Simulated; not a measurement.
**NH2O (quartet): one geometry, many settings at distance O1–H3 along a hydrogen transfer = 1.357 Å**

What do other methods and options give for NH2O (quartet) at this geometry, and how long do they take?

Program: an electronic-structure code, Gaussian basis. Level of theory: the settings change from run to run. These are calculated values, not measurements.

8 further runs of the same task are left out: 8 that didn't finish.

## 1. The system

The geometry derives from fragments relaxed apart (PBE0/def2-TZVP) and kept rigid, so it is no stationary point. A hydrogen atom is moved between rigid fragments.

4 atoms, charge 0, spin multiplicity 4.

Atoms are counted from 1 here; the program's logs count them from 0.

Bond lengths: O1–H2 0.960 Å, H3–N4 1.199 Å.

## 2. MP2 on ROHF/cc-pVDZ

The input, in.yaml:

```yaml
crystal:
  periodic: [false, false, false]
  atoms:
    - {symbol: O, position_ang: [-1.152883, -0.029165, 0.000000]}
    - {symbol: H, position_ang: [-1.402193, 0.897410, 0.000000]}
    - {symbol: H, position_ang: [0.204117, -0.029165, 0.000000]}
    - {symbol: N, position_ang: [1.403117, -0.029165, 0.000000]}
basis:
  gaussian: {orbitals: cc-pVDZ, fitting: {mean_field: def2-universal-jkfit}}
magnetization: {spin_polarized: false, initial_magnetization: 3}
correlation: {method: mp2, electrons: all}
```

Command:

```bash
$ dft run in.yaml --threads 1 --pin off --events-out ev --progress --plain --max-ram 2393MiB
```

Output:

```text
Functional definition: HF
  name "HF"
  cite "Fock, Z. Phys. 61, 126 (1930) doi:10.1007/BF01340294"
  parent pbe
  exchange = exact_x
  correlation = 0
190 factors; integrals over basis functions are off by at most 2.1e-1 eV
mean field evaluation 1: about -3542.6134 eV, gradient 3.3e1 eV
mean field evaluation 2: about -3518.3070 eV, gradient 8.3e1 eV
mean field evaluation 4: about -3545.4870 eV, gradient 8.3e0 eV
mean field evaluation 8: about -3545.7918 eV, gradient 1.2e0 eV
mean field evaluation 16: about -3537.2679 eV, gradient 2.7e1 eV
mean field evaluation 32: about -3545.7335 eV, gradient 2.4e-6 eV
mean field evaluation 64: about -3545.6766 eV, gradient 3.4e0 eV
mean field -3546.04440904 eV, -130.3147284371 hartree, gradient 2.4e-6 eV, S^2 3.750000; 12 other end points of the search recorded, 0 dependent functions left out
mean field evaluation 96: about -3546.6581 eV, gradient 1.5e-4 eV
mean field evaluation 128: about -3546.0135 eV, gradient 2.2e-2 eV
reference -3546.04440904 eV, -130.3147284371 hartree; 10, 7 occupied and 28, 31 virtual orbitals, 190 factors
second order -7.80621461 eV of doubles, -0.28376037 eV of singles
Total energy: -3554.13438402 eV, -130.6120295340 hartree
```

Run time: 0.72 s. Hardware: 1 thread of Arm Neoverse V2, shared host.

## 3. MRCISD+Q(relaxed)(3,4)/STO-3G

in.yaml: that of step 2 with these lines changed.

```diff
@@ -8,4 +8,4 @@
 basis:
-  gaussian: {orbitals: cc-pVDZ, fitting: {mean_field: def2-universal-jkfit}}
+  gaussian: {orbitals: STO-3G}
 magnetization: {spin_polarized: false, initial_magnetization: 3}
-correlation: {method: mp2, electrons: all}
+correlation: {method: fic_mrcisd_q_relaxed, electrons: outside_noble_gas, active_space: {window: {electrons: 3, orbitals: 4}}}
```

Same command.

Output (excerpt; [...] marks lines left out):

```text
Functional definition: HF
  name "HF"
  cite "Fock, Z. Phys. 61, 126 (1930) doi:10.1007/BF01340294"
  parent pbe
[...]
152 factors; integrals over basis functions are off by at most 3.0e-5 eV
[...]
mean field -3499.31976536 eV, -128.5976294529 hartree, gradient 1.4e-6 eV, S^2 3.750000; 6 other end points of the search recorded, 0 dependent functions left out
reference -3499.31976536 eV, -128.5976294529 hartree; 10, 7 occupied and 2, 5 virtual orbitals, 152 factors
state -3499.31976536 eV, -128.5976294529 hartree
contracted CI cycle   1: correlation 0.00000000 eV, 0.0000000000 hartree, residual 8.99e0 eV
contracted CI cycle   2: correlation -1.84282737 eV, -0.0677226566 hartree, residual 2.26e0 eV
contracted CI cycle   3: correlation -1.99663355 eV, -0.0733749295 hartree, residual 9.22e-1 eV
contracted CI cycle   4: correlation -2.03203416 eV, -0.0746758779 hartree, residual 5.30e-1 eV
contracted CI cycle   5: correlation -2.04171020 eV, -0.0750314660 hartree, residual 2.07e-1 eV
contracted CI cycle   6: correlation -2.04295287 eV, -0.0750771330 hartree, residual 7.22e-2 eV
contracted CI cycle   7: correlation -2.04308638 eV, -0.0750820397 hartree, residual 3.12e-2 eV
contracted CI cycle   8: correlation -2.04312212 eV, -0.0750833531 hartree, residual 2.01e-2 eV
contracted CI cycle   9: correlation -2.04313705 eV, -0.0750839017 hartree, residual 1.24e-2 eV
contracted CI cycle  10: correlation -2.04314224 eV, -0.0750840924 hartree, residual 6.75e-3 eV
contracted CI cycle  11: correlation -2.04314412 eV, -0.0750841616 hartree, residual 4.18e-3 eV
contracted CI cycle  12: correlation -2.04314458 eV, -0.0750841784 hartree, residual 1.72e-3 eV
state -3499.31976536 eV, -128.5976294529 hartree; corrected -3501.53359625 eV, -128.6789862376 hartree
WARN: 1 active orbitals are nearly empty or full. The corrections depend on them more than the energy does, and are more stable in an active space without them
Total energy: -3501.53359625 eV, -128.6789862376 hartree
```

Wall time 0.36 s (1 thread of Arm Neoverse V2, shared host).

From the report: 3 determinants; active occupations 1.00, 1.00, 1.00, 0.00. The report marks this result as in doubt.

## 4. HF/6-31G*

The input, in.yaml:

```yaml
crystal:
  periodic: [false, false, false]
  atoms:
    - {symbol: O, position_ang: [-1.152883, -0.029165, 0.000000]}
    - {symbol: H, position_ang: [-1.402193, 0.897410, 0.000000]}
    - {symbol: H, position_ang: [0.204117, -0.029165, 0.000000]}
    - {symbol: N, position_ang: [1.403117, -0.029165, 0.000000]}
basis:
  gaussian: {orbitals: "6-31G*", point_charges: [{charge: 1.00, position_ang: [6.206, -0.951, 0.991]}]}
magnetization: {spin_polarized: true, initial_magnetization: 3}
hamiltonian: {xc: hf}
output: {orbitals: {seedname: orbitals}}
```

Launched as before.

Output:

```text
Functional definition: HF
  name "HF"
  cite "Fock, Z. Phys. 61, 126 (1930) doi:10.1007/BF01340294"
  parent pbe
  exchange = exact_x
  correlation = 0
325 factors; integrals over basis functions are off by at most 1.0e-3 eV
mean field evaluation 1: about -3543.4835 eV, gradient 2.1e1 eV
mean field evaluation 2: about -3543.4945 eV, gradient 2.1e1 eV
mean field evaluation 4: about -3545.9169 eV, gradient 3.4e0 eV
mean field evaluation 8: about -3546.2127 eV, gradient 5.4e-1 eV
mean field evaluation 16: about -3546.2280 eV, gradient 6.8e-5 eV
mean field evaluation 32: about -3546.0107 eV, gradient 5.1e-1 eV
mean field evaluation 64: about -3545.3869 eV, gradient 8.9e0 eV
mean field -3546.22796742 eV, -130.3214740831 hartree, gradient 2.6e-5 eV, S^2 3.821200; 2 other end points of the search recorded, 0 dependent functions left out
reference -3546.22796742 eV, -130.3214740831 hartree; 10, 7 occupied and 24, 27 virtual orbitals, 325 factors
Total energy: -3546.22796742 eV, -130.3214740831 hartree
```

It took 0.24 s on 1 thread of Arm Neoverse V2, shared host.

From the report: ⟨S²⟩ of the determinant 3.821 (pure quartet: 3.75).

## 5. All runs side by side

 † marks a result that the program doubts.

```
                            level         correlated  functions  energy (eV)    time
              MP2 on ROHF/cc-pVDZ                all         38   -3554.1344  0.72 s
  MRCISD+Q(relaxed)(3,4)/STO-3G †  outside noble gas         12   -3501.5336  0.36 s
HF/6-31G* (beside a point charge)                            34   -3546.2280  0.24 s
```

## 6. Summary of results

| quantity | value |
| --- | --- |
| runs | 3 |
| quickest | HF/6-31G* (beside a point charge), 0.24 s |
| slowest | MP2 on ROHF/cc-pVDZ, 0.72 s |

**Reading.** Total energies in different bases, with other cores or another treatment of relativity can't be set against each other. MP2 on ROHF/cc-pVDZ took 3 times as long as HF/6-31G* (beside a point charge); the jobs differ in more than the method.
